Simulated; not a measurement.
# Si₂ (triplet): one geometry, many settings at distance Si1–Si2 = 5.074 Å, part 3 of 3

Gaussian basis; the settings change from run to run. The steps go on from the part before.

## (10) BCCD on UHF/6-31G

in.yaml

```yaml
crystal:
  periodic: [false, false, false]
  atoms:
    - {symbol: Si, position_ang: [0.000000, 0.000000, 0.000000]}
    - {symbol: Si, position_ang: [0.000000, 0.000000, 5.074000]}
basis:
  gaussian: {orbitals: 6-31G}
magnetization: {spin_polarized: true, initial_magnetization: 2}
correlation: {method: bccd, electrons: outside_noble_gas}
scf: {lower_state_search: off}
output: {forces: true}
```

Started as:

```console
$ dft run in.yaml --threads 1 --pin off --events-out ev --progress --plain --max-ram 2393MiB
```

Log:

```text
Functional definition: HF
  name "HF"
  cite "Fock, Z. Phys. 61, 126 (1930) doi:10.1007/BF01340294"
  parent pbe
  exchange = exact_x
  correlation = 0
these checks for a lower state are left out or cut short: starts, cluster_reference, orbital_swaps, neighbouring_geometries, increment
280 factors; integrals over basis functions are off by at most 2.6e-4 eV
mean field evaluation 1: about -15713.2954 eV, gradient 2.1e0 eV
mean field evaluation 2: about -15713.2956 eV, gradient 2.1e0 eV
mean field evaluation 4: about -15713.3849 eV, gradient 2.0e-1 eV
mean field evaluation 8: about -15713.3859 eV, gradient 1.7e-2 eV
mean field evaluation 16: about -15718.0184 eV, gradient 3.2e0 eV
mean field evaluation 32: about -15718.3198 eV, gradient 3.7e-3 eV
mean field -15718.32582089 eV, -577.6378196538 hartree, gradient 3.6e-10 eV, S^2 2.999896; 0 other end points of the search recorded, 0 dependent functions left out
10 core orbitals not correlated: weight in the atoms' cores, before any rotation towards them, 1.000 or more for the frozen orbitals, at most 0.000 for the correlated occupied ones
reference -15718.32582089 eV, -577.6378196538 hartree; 5, 3 occupied and 11, 13 virtual orbitals, 280 factors
second order -0.83128087 eV of doubles, -0.00000000 eV of singles
cycle   1  -1.14695159 eV  change   -3.2e-1 eV  update   6.5e-2
cycle   2  -1.36784739 eV  change   -2.2e-1 eV  update   3.7e-2
cycle   3  -1.39314875 eV  change   -2.5e-2 eV  update   2.7e-2
cycle   4  -1.55878433 eV  change   -1.7e-1 eV  update   2.6e-2
cycle   5  -1.70965183 eV  change   -1.5e-1 eV  update   1.8e-2
cycle   6  -1.70048367 eV  change    9.2e-3 eV  update   5.0e-3
cycle   7  -1.74047864 eV  change   -4.0e-2 eV  update   3.5e-3
cycle   8  -1.71090947 eV  change    3.0e-2 eV  update   2.1e-3
cycle   9  -1.73728903 eV  change   -2.6e-2 eV  update   1.9e-3
cycle  10  -1.71204557 eV  change    2.5e-2 eV  update   1.6e-3
cycle  11  -1.72833026 eV  change   -1.6e-2 eV  update   1.6e-3
cycle  12  -1.72345663 eV  change    4.9e-3 eV  update   4.0e-4
cycle  13  -1.72611330 eV  change   -2.7e-3 eV  update   4.0e-4
cycle  14  -1.72615911 eV  change   -4.6e-5 eV  update   1.8e-4
cycle  15  -1.72628586 eV  change   -1.3e-4 eV  update   1.2e-4
cycle  16  -1.72623576 eV  change    5.0e-5 eV  update   9.6e-5
cycle  17  -1.72621921 eV  change    1.7e-5 eV  update   9.0e-5
cycle  18  -1.72621782 eV  change    1.4e-6 eV  update   8.8e-5
cycle  19  -1.72625866 eV  change   -4.1e-5 eV  update   8.5e-5
cycle  20  -1.72627155 eV  change   -1.3e-5 eV  update   7.6e-5
cycle  21  -1.72623331 eV  change    3.8e-5 eV  update   6.0e-5
cycle  22  -1.72621074 eV  change    2.3e-5 eV  update   4.7e-5
cycle  23  -1.72625579 eV  change   -4.5e-5 eV  update   3.9e-5
cycle  24  -1.72630813 eV  change   -5.2e-5 eV  update   2.9e-5
cycle  25  -1.72631052 eV  change   -2.4e-6 eV  update   2.2e-5
cycle  26  -1.72628824 eV  change    2.2e-5 eV  update   1.7e-5
cycle  27  -1.72626616 eV  change    2.2e-5 eV  update   1.4e-5
cycle  28  -1.72625540 eV  change    1.1e-5 eV  update   9.0e-6
cycle  29  -1.72625196 eV  change    3.4e-6 eV  update   5.3e-6
cycle  30  -1.72624817 eV  change    3.8e-6 eV  update   3.3e-6
cycle  31  -1.72624458 eV  change    3.6e-6 eV  update   2.5e-6
cycle  32  -1.72624298 eV  change    1.6e-6 eV  update   2.1e-6
cycle  33  -1.72624350 eV  change   -5.2e-7 eV  update   1.7e-6
cycle  34  -1.72624346 eV  change    3.5e-8 eV  update   1.4e-6
cycle  35  -1.72624417 eV  change   -7.1e-7 eV  update   1.3e-6
cycle  36  -1.72624336 eV  change    8.2e-7 eV  update   1.3e-6
cycle  37  -1.72624311 eV  change    2.5e-7 eV  update   1.2e-6
cycle   1  -1.72624265 eV  update   9.6e-7
cycle   2  -1.72624278 eV  change   -1.3e-7 eV  update   9.3e-7
cycle   3  -1.72624283 eV  change   -4.8e-8 eV  update   8.8e-7
cycle   4  -1.72624284 eV  change   -1.1e-8 eV  update   8.6e-7
cycle   5  -1.72624290 eV  change   -6.5e-8 eV  update   7.9e-7
cycle   6  -1.72624312 eV  change   -2.1e-7 eV  update   5.6e-7
cycle   7  -1.72624331 eV  change   -1.9e-7 eV  update   3.9e-7
cycle   8  -1.72624327 eV  change    3.9e-8 eV  update   3.2e-7
cycle   9  -1.72624310 eV  change    1.8e-7 eV  update   2.3e-7
cycle  10  -1.72624298 eV  change    1.2e-7 eV  update   1.5e-7
cycle  11  -1.72624295 eV  change    3.2e-8 eV  update   9.0e-8
cycle  12  -1.72624293 eV  change    1.9e-8 eV  update   4.2e-8
cycle  13  -1.72624290 eV  change    2.5e-8 eV  update   2.7e-8
cycle  14  -1.72624287 eV  change    3.0e-8 eV  update   2.1e-8
cycle  15  -1.72624284 eV  change    2.8e-8 eV  update   1.6e-8
cycle  16  -1.72624283 eV  change    1.7e-8 eV  update   1.2e-8
cycle  17  -1.72624281 eV  change    1.5e-8 eV  update   1.0e-8
cycle  18  -1.72624280 eV  change    1.6e-8 eV  update   8.6e-9
cycle  19  -1.72624278 eV  change    1.3e-8 eV  update   7.5e-9
cycle  20  -1.72624278 eV  change    7.6e-9 eV  update   6.7e-9
cycle  21  -1.72624277 eV  change    4.5e-9 eV  update   6.3e-9
cycle  22  -1.72624277 eV  change    3.4e-9 eV  update   6.0e-9
cycle  23  -1.72624276 eV  change    4.6e-9 eV  update   5.6e-9
cycle  24  -1.72624276 eV  change    7.2e-9 eV  update   5.1e-9
cycle  25  -1.72624275 eV  change    4.8e-9 eV  update   4.0e-9
cycle  26  -1.72624275 eV  change    1.4e-9 eV  update   3.0e-9
WARN: these amplitudes may be one of several solutions (largest doubles amplitude 0.59, level shift 0.00 eV)
the calculation of the forces begins
Total energy: -15720.05206364 eV, -577.7012579047 hartree
Atom 0 at     0.000000     0.000000     0.000000 Å, force    -0.000000    -0.000000     0.026735 eV/Å
Atom 1 at     0.000000     0.000000     5.074000 Å, force     0.000000     0.000000    -0.026735 eV/Å
Dipole moment:     0.000000     0.000000    -0.041021 e Å
Checks for a lower state left out: starts, cluster_reference, orbital_swaps, neighbouring_geometries, increment
```

Wall time 1.5 s (1 thread of Arm Neoverse V1, shared host).

From the report: ⟨S²⟩ of the determinant 3.000 (pure triplet: 2.00); correlation -1.7262 eV; largest double amplitude 0.59. The determinant of BCCD (⟨S²⟩ 3.00) is far from a pure spin state, so its energy mixes those of several spin states; that is harmless only where they are near-degenerate. The report flags that the cluster equations may have other roots.

## (11) All runs side by side

Where basis and cores are those of an earlier FCI/6-31G run (-15720.1664 eV), and the records show the same count of frozen orbitals and kind of state, the miss against it is given; a blank cell means that this couldn't be shown. † marks a result that the program doubts.

```
                                       level         correlated  functions  energy (eV)  from FCI (meV)   time
                BCCD(T) on ROHF/def2-mTZVP †  outside noble gas         44  -15721.9035                  5.5 s
                 CCSDT(Q)/B on UHF/cc-pVDZ †  outside noble gas         36  -15723.6131                   15 s
                             HF (UHF)/6-31G*                            38  -15718.6402                  2.8 s
                     BCCD(T) on ROHF/6-31G †  outside noble gas         26  -15720.1377            28.7   12 s
                                 CISDT/6-31G  outside noble gas         26  -15720.1080            58.5  2.6 s
MRCISD+Q(8,5)/6-31G (mean of several states)                all         26  -15721.1990                    7 s
                           CASSCF(4,7)/6-31G                            26  -15718.8952          1271.2   16 s
               CCSD(T) on ROHF/aug-cc-pVDZ †  outside noble gas         54  -15723.9860                   32 s
                         BCCD on UHF/6-31G †  outside noble gas         26  -15720.0521           114.4  1.5 s
```

## (12) Results

What follows sums up all 3 parts.

```
quantity                                value
    runs                                    9
quickest           BCCD on UHF/6-31G †, 1.5 s
 slowest  CCSD(T) on ROHF/aug-cc-pVDZ †, 32 s
```

**Reading.** Total energies in different bases, with other cores or another treatment of relativity can't be set against each other. CCSD(T) on ROHF/aug-cc-pVDZ † took 21 times as long as BCCD on UHF/6-31G †; the jobs differ in more than the method. Among the correlated runs with a miss given, it spans +29 to +114 meV. Hartree-Fock, CASSCF and CASCI lack dynamic correlation by design.
